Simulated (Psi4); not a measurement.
# CHCl2F (SMILES FC(Cl)Cl): PBE/def2-SVPD

Aim: the energy change on altering one bond length of CHCl2F at PBE/def2-SVPD, from 2 runs. 

Program for the calculation: Psi4 1.11.

1 further run of the same task is left out (set aside as unsound or not needed).

**The experiment to reproduce.**

NIST CCCBDB quotes, for the gas: dipole moment 1.29 D.

The runs below are set against these values where they give the same quantity.

### Step 1. The system as given

CHCl2F has 5 atoms, charge 0, and is taken as a singlet. SMILES: `FC(Cl)Cl`. The shape is that of a PBE0-D4/def2-TZVP optimisation.

Bond lengths: F1–C2 1.340 Å, C2–Cl3 1.759 Å, C2–Cl4 1.759 Å, C2–H5 1.088 Å. Angles: F1–C2–Cl3 109.4°, F1–C2–Cl4 109.4°, Cl3–C2–Cl4 111.6°, F1–C2–H5 109.7°, Cl3–C2–H5 108.4°, Cl4–C2–H5 108.4°.

### Step 2. The energy at PBE/def2-SVPD

chcl2f.py reads:

```python
import psi4

psi4.set_memory('1600 MB')
psi4.set_num_threads(1)
psi4.set_output_file('run.log', False)

m = psi4.geometry("""
0 1
F
C 1 1.340442
Cl 2 1.759121 1 109.44472
Cl 2 1.759127 1 109.44475 3 122.53864
H 2 1.087692 1 109.65805 3 -118.72859
symmetry c1
no_reorient
no_com
""")

psi4.set_options({
    'basis': 'def2-SVPD',
    'puream': True,
    'e_convergence': 1e-09,
    'd_convergence': 1e-08,
    'scf_type': 'pk',
    'dft_radial_points': 99,
    'dft_spherical_points': 590,
})

e_tot, wfn = psi4.energy("PBE", return_wfn=True)
psi4.oeprop(wfn, "MAYER_INDICES", "DIPOLE", "QUADRUPOLE")
print('E =', round(e_tot, 9))
for k, v in sorted(psi4.core.scalar_variables().items()):
    print(f'{k:45s} {v:18.10f}')
```

Started as:

```console
python chcl2f.py
```

run.log:

```text
[...]
  Running in c1 symmetry.
[...]
  Nuclear repulsion =  211.954273436099840
[...]
  Multiplicity = 1
[...]
  Nalpha       = 25
  Nbeta        = 25
[...]
    Number of basis functions: 105
[...]
   @RKS iter   1: -1057.98686649442698    8.77672e-02   3.55463e-03 DIIS/ADIIS
[...]
   @RKS iter  11: -1058.05172669077047   -1.36424e-12   4.89879e-09 DIIS
[...]
    Orbital Energies [Eh]
    ---------------------
    Doubly Occupied:
       1A   -100.681257     2A   -100.681198     3A    -24.323248
       4A    -10.101208     5A     -9.213725     6A     -9.213679
       7A     -7.045552     8A     -7.045537     9A     -7.033488
      10A     -7.033486    11A     -7.033256    12A     -7.033236
      13A     -1.160335    14A     -0.846451    15A     -0.783718
      16A     -0.620114    17A     -0.524682    18A     -0.491150
      19A     -0.482514    20A     -0.374178    21A     -0.372324
      22A     -0.324153    23A     -0.302634    24A     -0.299939
      25A     -0.288093
[...]
  @RKS Final Energy: -1058.05172669077047
   => Energetics <=
    Nuclear Repulsion Energy =            211.9542734360998395
    One-Electron Energy =               -1882.2811090822508504
    Two-Electron Energy =                 684.4216893450444559
    DFT Exchange-Correlation Energy =     -72.1465803896639244
    Empirical Dispersion Energy =           0.0000000000000000
    VV10 Nonlocal Energy =                  0.0000000000000000
    Total Energy =                      -1058.0517266907704652
[...]
 Multipole Moments:
 ------------------------------------------------------------------------------------
     Multipole            Electronic (a.u.)      Nuclear  (a.u.)        Total (a.u.)
 ------------------------------------------------------------------------------------
 L = 1.  Multiply by 2.5417464519 to convert [e a0] to [Debye]
 Dipole X            :          0.8852587           -1.2574498           -0.3721911
 Dipole Y            :         -0.4852415            0.6892668            0.2040254
 Dipole Z            :         -0.6149126            0.8210959            0.2061833
 Magnitude           :                                                    0.4718730
 L = 2.  Multiply by 1.3450342976 to convert [e a0^2] to [Debye ang]
 Quadrupole XX       :       -110.3033033           84.2588753          -26.0444280
 Quadrupole XY       :        -95.2874421           94.6337431           -0.6536991
[...]
```

Standard output:

```text
E = -1058.051726691
CURRENT ENERGY                                  -1058.0517266908
CURRENT REFERENCE ENERGY                        -1058.0517266908
DD SOLVATION ENERGY                                 0.0000000000
DFT FUNCTIONAL TOTAL ENERGY                     -1058.0517266908
DFT TOTAL ENERGY                                -1058.0517266908
DFT VV10 ENERGY                                     0.0000000000
DFT XC ENERGY                                     -72.1465803897
GRID ELECTRONS ALPHA                               25.0000000870
GRID ELECTRONS BETA                                25.0000000870
GRID ELECTRONS TOTAL                               50.0000001739
NUCLEAR REPULSION ENERGY                          211.9542734361
ONE-ELECTRON ENERGY                             -1882.2811090823
PCM POLARIZATION ENERGY                             0.0000000000
PE ENERGY                                           0.0000000000
SCF ITERATION ENERGY                            -1058.0517266908
SCF ITERATIONS                                     11.0000000000
SCF TOTAL ENERGY                                -1058.0517266908
TWO-ELECTRON ENERGY                               684.4216893450
XC GRID RADIAL POINTS                              99.0000000000
XC GRID SPHERICAL POINTS                          590.0000000000
XC GRID TOTAL POINTS                           280667.0000000000
```

Wall time 30 s (1 thread of Intel Xeon Platinum 8259CL at 2.50GHz (Skylake/Cascade Lake), shared host); peak memory 0.63 GiB.

### Step 3. The distorted shape: energy and gradient at PBE/def2-SVPD

chcl2f.inp reads:

```
memory 1600 MB

molecule {
  F     -0.889116     0.149051     1.830283
  C      0.006400     0.099400     0.030700
  Cl     1.459900    -0.886800     0.126900
  Cl    -1.120400    -0.525200    -1.167100
  H      0.294600     1.106400    -0.262500
  units angstrom
  symmetry c1
  no_reorient
  no_com
}

set {
  basis def2-SVPD
  puream true
  e_convergence 1e-09
  d_convergence 1e-08
  scf_type pk
  dft_radial_points 99
  dft_spherical_points 590
}

e, wfn = gradient("pbe", return_wfn=True)
oeprop(wfn, "LOWDIN_CHARGES", "QUADRUPOLE", "DIPOLE")
```

Started as:

```console
psi4 chcl2f.inp chcl2f.out -n 1
```

chcl2f.out, cut to the lines that bear on the results:

```text
[...]
  Running in c1 symmetry.
[...]
  Nuclear repulsion =  193.149095554603633
[...]
  Multiplicity = 1
[...]
  Nalpha       = 25
  Nbeta        = 25
[...]
    Number of basis functions: 105
[...]
   @RKS iter   1: -1057.82778276577255   -1.71027e-01   5.31448e-03 DIIS/ADIIS
[...]
   @RKS iter  13: -1057.97129702120765   -6.82121e-12   4.62914e-09 DIIS
[...]
  @RKS Final Energy: -1057.97129702120765
   => Energetics <=
    Nuclear Repulsion Energy =            193.1490955546036332
    One-Electron Energy =               -1844.7234029332744285
    Two-Electron Energy =                 665.5570725611099760
    DFT Exchange-Correlation Energy =     -71.9540622036470268
    Empirical Dispersion Energy =           0.0000000000000000
    VV10 Nonlocal Energy =                  0.0000000000000000
    Total Energy =                      -1057.9712970212076470
[...]
  -Total Gradient:
     Atom            X                  Y                   Z
    ------   -----------------  -----------------  -----------------
       1       -0.031654513475     0.000549803097     0.063274649776
       2        0.011594002253     0.030694367145    -0.014542914369
       3        0.016344020863    -0.008826162786    -0.011981922354
       4       -0.001866245274    -0.006278546136    -0.021114998230
       5        0.005593014653    -0.016129764137    -0.015652609643
[...]
 Multipole Moments:
 ------------------------------------------------------------------------------------
     Multipole            Electronic (a.u.)      Nuclear  (a.u.)        Total (a.u.)
 ------------------------------------------------------------------------------------
 L = 1.  Multiply by 2.5417464519 to convert [e a0] to [Debye]
 Dipole X            :          4.2519935           -3.5858385            0.6661550
 Dipole Y            :         39.7022634          -39.6081702            0.0940932
 Dipole Z            :          1.1341072           -2.4361461           -1.3020389
 Magnitude           :                                                    1.4655789
 L = 2.  Multiply by 1.3450342976 to convert [e a0^2] to [Debye ang]
 Quadrupole XX       :       -257.8845102          231.3123360          -26.5721742
 Quadrupole XY       :         46.0574446          -45.9540311            0.1034135
[...]
```

Wall time 39 s (1 thread of Intel Xeon Platinum 8259CL at 2.50GHz (Skylake/Cascade Lake), shared host); peak memory 0.63 GiB.

### Step 4. Outcome

Level: PBE/def2-SVPD.

```
                                                         quantity           value
                                        first shape: total energy  -1058.05173 Eh
                                       first shape: dipole moment          1.20 D
                                         first shape: HOMO energy        -7.84 eV
                                         first shape: LUMO energy        -1.57 eV
                                       first shape: HOMO–LUMO gap         6.27 eV
                                    distorted shape: total energy  -1057.97130 Eh
                                   distorted shape: dipole moment          3.73 D
                                     distorted shape: HOMO energy        -7.82 eV
                                     distorted shape: LUMO energy        -4.88 eV
                                   distorted shape: HOMO–LUMO gap         2.94 eV
                        distorted shape: largest force on an atom      3.638 eV/Å
energy change with the F1–C2 bond stretched from 1.340 to 2.011 Å        2.189 eV
```

In words: One bond (distorted shape) is far stretched, which a spin-restricted single reference describes badly; a broken-symmetry solution may lie lower. With the F1–C2 bond stretched from 1.340 to 2.011 Å the energy rises by 2.19 eV (50 kcal/mol). The first shape isn't relaxed at this level, so the change isn't measured from a minimum. A restricted reference can't describe the breaking bond well at this length. The measured dipole moment is 1.29 D (NIST CCCBDB); the computed value is 0.09 D (7 %) too low.
